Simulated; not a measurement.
**Li3Sb (Fm-3m)**

These are results of DFT PBE, scalar-relativistic, plane waves, PAW, not measurements.

Plane waves to 420 eV, a k mesh through Γ of 8×8×8 on the computed 4-atom cell and Gaussian smearing (0.02 eV); no spin polarisation.

The structure is relaxed at this level of theory with its symmetry kept. Whether it is the stable form of this composition wasn't checked.

```xyz
4
Lattice="0.0000 3.2750 3.2750 3.2750 0.0000 3.2750 3.2750 3.2750 0.0000" Properties=species:S:1:pos:R:3 pbc="T T T"
Li    1.6375    1.6375    1.6375
Li    4.9125    4.9125    4.9125
Li    3.2750    3.2750    3.2750
Sb    0.0000    0.0000    0.0000
```

Task: Formation energy from the elements' standard states (uncorrected)?

Result: -0.644 eV/atom.

Task: Kohn–Sham band gap?

Result: 0.71 eV, indirect from (-0.073, 0.000, 0.073) to X.

Task: Löwdin character of the top 1 eV of the valence band?

Result: Sb 5p 90 %, unprojected 6 %.

Task: Löwdin character of the lowest 1 eV of the conduction band?

Result: Li 2s 70 %, unprojected 18 %.

Task: Electron masses at the edge by Cartesian direction of the standard setting (m_e; degenerate bands sorted by energy; no spin-orbit coupling)?

Result: x: 0.79; y: 0.28; z: 0.28.

Task: Hole masses at the edge by Cartesian direction of the standard setting (m_e; degenerate bands sorted by energy; no spin-orbit coupling)?

Result: x: 0.25; y: 0.36; z: 0.25.

Task: Bulk modulus?

Result: 32 GPa.

Task: Its pressure derivative?

Result: 3.8.

Task: Electronic dielectric constant xx, yy, zz of the standard setting (independent particles)?

Result: 11.1, 11.1, 11.1.

Task: Bader charges (e)?

Result: Li (2 in the cell) 0.83, Li (1 in the cell) 0.85, Sb (1 in the cell) -2.51.

Spin-orbit coupling is left out, which matters for the bands of heavy elements.

Cost: 12 runs of about 1.6 core-minutes in all, on Arm Neoverse V1 (shared hosts).